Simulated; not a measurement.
**LiTaO$_{3}$: computed property card**

LiTaO3:
```yaml
crystal:
  lattice:
    - [2.56942, 1.48345, 4.58867]
    - [-2.56942, 1.48345, 4.58867]
    - [0.00000, -2.96691, 4.58867]
  atoms:
    - { symbol: Li, position: [0.28213, 0.28213, 0.28213] }
    - { symbol: Li, position: [0.78213, 0.78213, 0.78213] }
    - { symbol: Ta, position: [0.99905, 0.99905, 0.99905] }
    - { symbol: Ta, position: [0.49905, 0.49905, 0.49905] }
    - { symbol: O, position: [0.61726, 0.22519, 0.86456] }
    - { symbol: O, position: [0.22519, 0.86456, 0.61726] }
    - { symbol: O, position: [0.86456, 0.61726, 0.22519] }
    - { symbol: O, position: [0.11726, 0.36456, 0.72519] }
    - { symbol: O, position: [0.72519, 0.11726, 0.36456] }
    - { symbol: O, position: [0.36456, 0.72519, 0.11726] }
```

Space group R3c (No. 161); conventional cell a = b = 5.139 Å, c = 13.766 Å, α = β = 90.00°, γ = 120.00°.

Method: DFT-PBEsol with PAW potentials. Structure relaxed to zero pressure with the same functional. Other levels are named where they apply.

Cell and energy:

```
Property                                                       Value
-----------------------------------------------------  -------------
Volume per atom                                             10.49 Å³
Density                                                   7.47 g/cm³
Formation energy from the elements (no fitted shifts)  -2.73 eV/atom
```

Electronic structure:

```
Item                                                                                                                                   Value
------------------------------------------------  ------------------------------------------------------------------------------------------
Band gap                                                                                                                  3.79 eV (indirect)
Valence-band maximum                              off the standard path, at k = (0.135, 0.167, 0.177) in fractions of the reciprocal vectors
Conduction-band minimum                                                                                                                 at Γ
Smallest direct gap on the standard path                                                                                             3.82 eV
Electron effective mass, band 1 of 2 at the edge                                                              2.3 along x, 0.57 along z (mₑ)
Electron effective mass, band 2 of 2 at the edge                                                              1.1 along x, 0.57 along z (mₑ)
HSE06 gap on the PBEsol cell                                                                                                         5.37 eV
Gap with spin–orbit coupling                                                                                                         3.67 eV
```

Mechanics:

```
Quantity                                                                                                                              Value
-----------------------------------------------------------  ------------------------------------------------------------------------------
Bulk modulus (Birch–Murnaghan fit)                                                                                                  122 GPa
Pressure derivative B′                                                                                                                  5.3
Elastic constants (relaxed ions, GPa)                                 C11 = 231, C12 = 50.2, C13 = 82.8, C14 = -10.2, C33 = 273, C44 = 94.0
Mechanical stability                                                                                 stable (all eigenvalues of C positive)
Hill bulk and shear moduli                                                                                                 128 and 89.7 GPa
Young's modulus                                                                                                                     218 GPa
Poisson's ratio                                                                                                                        0.22
Debye temperature from the elastic constants                                                                                          521 K
Piezoelectric stress constants (proper, relaxed ions, C/m²)  e15 = e24 = 2.72, e16 = e21 = -2.03, e22 = 2.03, e31 = e32 = -0.13, e33 = 1.58
```

Dielectric response:

```
Item                                                                             Result
--------------------------------------------------------  -----------------------------
Electronic dielectric constant ε∞ (DFPT)                      5.06 (xx = yy), 5.18 (zz)
Static dielectric constant ε0 (ions relaxed, cell fixed)      42.5 (xx = yy), 38.5 (zz)
Born charges (a third of the trace)                       Li +1.12, Ta +7.31, O -2.81 e
Largest static χ(2) component                                                   35 pm/V
```

Phonons:

```
Property                                                                  Result
--------------------------------------------------  ----------------------------
Highest zone-centre frequency (without LO–TO term)                      905 cm⁻¹
Zone-centre stability                                     no imaginary mode at Γ
Dynamical stability on the path                     stable (no imaginary branch)
Zero-point energy                                                  67.7 meV/atom
Vibrational entropy at 300 K                             18.7 J/(K·mol of atoms)
```

Measured values beside these (the calculation is for a static lattice, so differences also hold thermal and zero-point effects unless the basis says static lattice):

```tsv
quantity	measured	PBEsol	basis and source
gap (eV)	3.93	3.79 (3.67 with spin–orbit coupling); HSE06 5.37	experimental column, as cited; temperature not stated; as given in arXiv:1204.4024
ΔH_f (eV/atom)	-2.94	-2.73	room temperature; 298 K; as given in Amanda Wang, Ryan Kingsbury, Matthew McDermott et al., Scientific Reports (2021), doi:10.1038/s41598-021-94550-5
```

The PBEsol relaxation kept the symmetry of its start. The run is not spin-polarised. Signs of piezoelectric constants follow the polarity of the cell as given. The references are the lowest solids computed at this level, not always the standard phases (solids in place of the gases). Spin–orbit coupling is left out wherever it is not named.

Potentials: the earlier of the program's two PAW sets. The files were generated under PBE; for other functionals the program regenerates the frozen cores, and for LDA and PBEsol the local potential too.
